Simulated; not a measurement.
# PH− (doublet): wave-function methods side by side at distance P1–H2 = 2.339 Å, 6-31++G**, part 2 of 2

Gaussian basis; 6-31++G**, core rule «outside noble gas», up to 5 orbitals frozen. The steps go on from the part before.

### 11 CASSCF and MRCISD+Q, 7 electrons in 5 orbitals

Input file in.yaml:

```yaml
crystal:
  periodic: [false, false, false]
  atoms:
    - {symbol: P, position_ang: [0.000000, 0.000000, 0.000000]}
    - {symbol: H, position_ang: [0.000000, 0.000000, 2.339000]}
basis:
  gaussian: {orbitals: "6-31++G**"}
total_charge: -1
magnetization: {spin_polarized: false, initial_magnetization: 1}
correlation: {method: fic_mrcisd_q, electrons: outside_noble_gas, active_space: {window: {electrons: 7, orbitals: 5}, shells: [{species: H, l: s, shell: 1}, {species: P, l: s, shell: 3}, {species: P, l: p, shell: 3}]}}
```

Run with:

```console
$ dft run in.yaml --threads 1 --pin off --events-out ev --progress --plain --max-ram 2393MiB
```

The program printed (excerpt; [...] marks lines left out):

```text
Functional definition: HF
  name "HF"
  cite "Fock, Z. Phys. 61, 126 (1930) doi:10.1007/BF01340294"
  parent pbe
[...]
421 factors; integrals over basis functions are off by at most 2.3e-7 eV
[...]
mean field -9283.76667837 eV, -341.1721326671 hartree, gradient 7.5e-6 eV, S^2 0.750000; 9 other end points of the search recorded, 0 dependent functions left out
reference -9283.76667837 eV, -341.1721326671 hartree; 9, 8 occupied and 20, 21 virtual orbitals, 421 factors
state -9284.84818811 eV, -341.2118774170 hartree
contracted CI cycle   1: correlation 0.00000000 eV, 0.0000000000 hartree, residual 1.11e1 eV
contracted CI cycle   2: correlation -2.37275815 eV, -0.0871972537 hartree, residual 2.10e0 eV
contracted CI cycle   3: correlation -2.47262408 eV, -0.0908672588 hartree, residual 4.91e-1 eV
contracted CI cycle   4: correlation -2.48016041 eV, -0.0911442140 hartree, residual 1.89e-1 eV
contracted CI cycle   5: correlation -2.48110730 eV, -0.0911790114 hartree, residual 7.34e-2 eV
contracted CI cycle   6: correlation -2.48121722 eV, -0.0911830510 hartree, residual 2.33e-2 eV
contracted CI cycle   7: correlation -2.48122896 eV, -0.0911834824 hartree, residual 7.18e-3 eV
contracted CI cycle   8: correlation -2.48123031 eV, -0.0911835320 hartree, residual 2.46e-3 eV
contracted CI cycle   9: correlation -2.48123046 eV, -0.0911835375 hartree, residual 7.45e-4 eV
state -9284.84818811 eV, -341.2118774170 hartree; corrected -9287.48640113 eV, -341.3088299570 hartree
Total energy: -9287.48640113 eV, -341.3088299570 hartree
Checks for a lower state left out: starts, orbital_swaps
```

It took 0.6 s on 1 thread of Arm Neoverse V2, shared host.

From the report: 13 determinants; active occupations 2.00, 2.00, 1.82, 1.00, 0.19.

### 12 CASSCF and NEVPT2, 7 electrons in 5 orbitals

Input file in.yaml:

```yaml
crystal:
  periodic: [false, false, false]
  atoms:
    - {symbol: P, position_ang: [0.000000, 0.000000, 0.000000]}
    - {symbol: H, position_ang: [0.000000, 0.000000, 2.339000]}
basis:
  gaussian: {orbitals: "6-31++G**"}
total_charge: -1
magnetization: {spin_polarized: false, initial_magnetization: 1}
correlation: {method: sc_nevpt2, electrons: outside_noble_gas, active_space: {window: {electrons: 7, orbitals: 5}, shells: [{species: H, l: s, shell: 1}, {species: P, l: s, shell: 3}, {species: P, l: p, shell: 3}]}}
```

Launched as before.

The program printed (excerpt; [...] marks lines left out):

```text
Functional definition: HF
  name "HF"
  cite "Fock, Z. Phys. 61, 126 (1930) doi:10.1007/BF01340294"
  parent pbe
[...]
421 factors; integrals over basis functions are off by at most 2.3e-7 eV
[...]
mean field -9283.76667837 eV, -341.1721326671 hartree, gradient 7.5e-6 eV, S^2 0.750000; 9 other end points of the search recorded, 0 dependent functions left out
reference -9283.76667837 eV, -341.1721326671 hartree; 9, 8 occupied and 20, 21 virtual orbitals, 421 factors
state -9284.84818811 eV, -341.2118774170 hartree
state -9284.84818811 eV, -341.2118774170 hartree; corrected -9286.77153466 eV, -341.2825590989 hartree
Total energy: -9286.77153466 eV, -341.2825590989 hartree
Checks for a lower state left out: starts, orbital_swaps
```

Wall time 0.39 s (1 thread of Arm Neoverse V2, shared host).

From the report: 13 determinants; active occupations 2.00, 2.00, 1.82, 1.00, 0.19.

### 13 Full CI

Input file in.yaml:

```yaml
crystal:
  periodic: [false, false, false]
  atoms:
    - {symbol: P, position_ang: [0.000000, 0.000000, 0.000000]}
    - {symbol: H, position_ang: [0.000000, 0.000000, 2.339000]}
basis:
  gaussian: {orbitals: "6-31++G**"}
total_charge: -1
magnetization: {spin_polarized: false, initial_magnetization: 1}
correlation: {method: fci, electrons: outside_noble_gas}
```

The command is unchanged.

The program printed (excerpt; [...] marks lines left out):

```text
Functional definition: HF
  name "HF"
  cite "Fock, Z. Phys. 61, 126 (1930) doi:10.1007/BF01340294"
  parent pbe
[...]
421 factors; integrals over basis functions are off by at most 2.3e-7 eV
[...]
mean field -9283.76667837 eV, -341.1721326671 hartree, gradient 7.5e-6 eV, S^2 0.750000; 9 other end points of the search recorded, 0 dependent functions left out
[...]
determinant -9283.76667837 eV, -341.1721326671 hartree, with singles and doubles -9287.30033977 eV, -341.3019923284 hartree
determinant -9282.04780641 eV, -341.1089652875 hartree, with singles and doubles -9285.38679120 eV, -341.2316707152 hartree
unrestricted determinant -9284.26280750 eV, -341.1903650763 hartree, S^2 1.3735
5 core orbitals not correlated: weight in the atoms' cores, before any rotation towards them, 1.000 or more for the frozen orbitals, at most 0.000 for the correlated occupied ones
reference -9283.76667837 eV, -341.1721326671 hartree; 4, 3 occupied and 20, 21 virtual orbitals, 421 factors
state -9287.50883987 eV, -341.3096545655 hartree
Total energy: -9287.50883987 eV, -341.3096545655 hartree
```

Run time: 89 s. Hardware: 1 thread of Arm Neoverse V2, shared host; peak memory 0.76 GiB.

From the report: 5,376,630 determinants, symmetry B2.

### 14 How many determinants matter

Natural occupations of the FCI state about the gap (report; correlated orbitals 1 to 10): 1.955, 1.934, 1.804, 0.989, 0.194, 0.039, 0.013, 0.012, 0.010, 0.009. The count of effectively unpaired electrons, Σ n²(2 − n)², is 1.28; a single determinant of this spin has 1.

### 15 All levels against the top one

The yardstick is full CI for this spin, exact in this basis with these frozen cores. Rows without a time come out of other runs: HF, MP2 and CCSD of CCSD(T), CCSDT of CCSDT(Q), CASSCF and MRCISD of the multireference runs. The times of RCCSD(T), UCCSD(T) include forces.

Differences are taken before rounding.

| method | energy from the lowest RHF (meV) | from FCI (meV) | time |
| --- | --- | --- | --- |
| RHF | 0.0 | +3742.2 |  |
| UHF | -496.1 | +3246.0 |  |
| RMP2 | -2711.9 | +1030.3 |  |
| UMP2 | -2666.6 | +1075.6 |  |
| CISD | -3327.0 | +415.2 | 0.69 s |
| RCCSD | -3534.6 | +207.5 |  |
| UCCSD | -3533.0 | +209.2 |  |
| RCCSD(T) | -3693.3 | +48.9 | 1.5 s |
| UCCSD(T) | -3672.2 | +70.0 | 2.5 s |
| BCCD(T) | -3689.7 | +52.5 | 1.5 s |
| RCCSDT | -3731.2 | +11.0 |  |
| UCCSDT | -3731.7 | +10.5 |  |
| RCCSDT(Q) | -3738.7 | +3.5 | 4.7 s |
| UCCSDT(Q) | -3741.2 | +1.0 | 6 s |
| CASSCF pair | -1040.0 | +2702.2 |  |
| NEVPT2 pair | -3168.3 | +573.9 | 0.51 s |
| MRCISD pair | -3557.4 | +184.8 |  |
| MRCISD+Q pair | -3722.7 | +19.5 | 0.75 s |
| CASSCF valence | -1081.5 | +2660.7 |  |
| NEVPT2 valence | -3004.9 | +737.3 | 0.39 s |
| MRCISD valence | -3562.8 | +179.4 |  |
| MRCISD+Q valence | -3719.7 | +22.4 | 0.6 s |
| FCI | -3742.2 | 0 | 89 s |

Among the levels timed on like hardware and quicker than the yardstick, those that no quicker one beats, quickest first: NEVPT2 valence (0.39 s, +737.3 meV); NEVPT2 pair (0.51 s, +573.9 meV); MRCISD+Q valence (0.6 s, +22.4 meV); MRCISD+Q pair (0.75 s, +19.5 meV); RCCSDT(Q) (4.7 s, +3.5 meV); UCCSDT(Q) (6 s, +1.0 meV).

### 16 Summary of results

This closing draws on all 2 parts.

| quantity | value |
| --- | --- |
| FCI below the RHF energy | -3.7422 eV |
| RMP2 from FCI | +1030.3 meV |
| UMP2 from FCI | +1075.6 meV |
| RCCSD from FCI | +207.5 meV |
| RCCSD(T) from FCI | +48.9 meV |
| UCCSD(T) from FCI | +70.0 meV |
| RCCSDT(Q) from FCI | +3.5 meV |
| UCCSDT(Q) from FCI | +1.0 meV |
| NEVPT2 pair from FCI | +573.9 meV |
| MRCISD+Q pair from FCI | +19.5 meV |
| NEVPT2 valence from FCI | +737.3 meV |
| levels within 1 kcal/mol (43 meV) | RCCSDT, UCCSDT, RCCSDT(Q), UCCSDT(Q), MRCISD+Q pair, MRCISD+Q valence |
| T1 diagnostic | 0.050 |
| effectively unpaired electrons | 1.28 |

What this shows: RCCSD(T) misses by +48.9 meV, 1.3 % of the correlation energy. CCSD(T) misses by +48.9 meV on the restricted determinant and by +70.0 meV on the unrestricted one; the two need not hold the same state or core. The occupations show some static correlation. Of the multireference levels listed MRCISD+Q pair comes nearest in total energy (+19.5 meV), which doesn't show that its space is the better one. These misses are within one basis, not against nature; the frozen cores of restricted and unrestricted runs differ, which can shift their rows.

UCCSDT(Q) reaches 1.0 meV from the reference in 6 s, where FCI took 89 s; the quickest level in the cost chart, NEVPT2 valence, takes 0.39 s and misses by 737.3 meV.
